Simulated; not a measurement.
Ag (fcc (Cu type)): measured values beside static-lattice DFT from the program (plane waves, PAW), each functional on its own relaxed cell.

Basis and source of the measured values:
- a, V: static lattice; 0 K; static lattice: zero-point anharmonic expansion removed; as given in Daniel Mejia-Rodriguez, S. B. Trickey, Physical review. B. (2018), arXiv:1807.09216
- B₀: static lattice; 0 K; corrected for temperature and zero-point phonon effects; as given in H. Levämäki, M. P. J. Punkkinen, K. Kokko et al., Physical Review B (2014), arXiv:1402.3671
- C11, C12, C44: 0 K or low temperature; 0 K; low-temperature values given for 0 K; zero-point effects included; as given in Changle Li, Song Lu, Levente Vitos, Scripta Materialia (2021), arXiv:2102.01972

```tsv
quantity	measured	LDA	PBE	PBE+D3(BJ)	PBEsol	r²SCAN	r²SCAN+D4
a (Å)	4.062	4.002	4.148	4.073	4.053	4.104	4.084
V (Å³/atom)	16.76	16.02	17.84	16.89	16.65	17.29	17.03
B₀ (GPa)	110	138	90.1	110	118	102	108
C11 (GPa)	131	166	112	135	143	122	130
C12 (GPa)	97.3	124	80.7	99.4	107	93.1	99.1
C44 (GPa)	51.1	59.5	42.8	51.3	51.2	42.1	45.7
```

Errors where the measurement is reduced to the static lattice: a: LDA -1.5 %, PBE 2.1 %, PBE+D3(BJ) 0.3 %, PBEsol -0.2 %, r²SCAN 1.0 %, r²SCAN+D4 0.5 %; V: LDA -4.4 %, PBE 6.5 %, PBE+D3(BJ) 0.8 %, PBEsol -0.7 %, r²SCAN 3.2 %, r²SCAN+D4 1.6 %; B₀: LDA 25.3 %, PBE -18.1 %, PBE+D3(BJ) 0.3 %, PBEsol 7.1 %, r²SCAN -7.4 %, r²SCAN+D4 -1.4 %.

Where the basis is not the static lattice, differences also hold thermal and zero-point effects, which the calculations leave out.

All cells were relaxed under the symmetry of their starts (and spin orders); stability against distortions was not tested throughout. Rows with no word on spin ran without spin polarisation. Scalar-relativistic: spin–orbit coupling is off unless named, which matters more the heavier the elements.

Potentials: the later of the program's two PAW sets.

The program is a plane-wave DFT code.
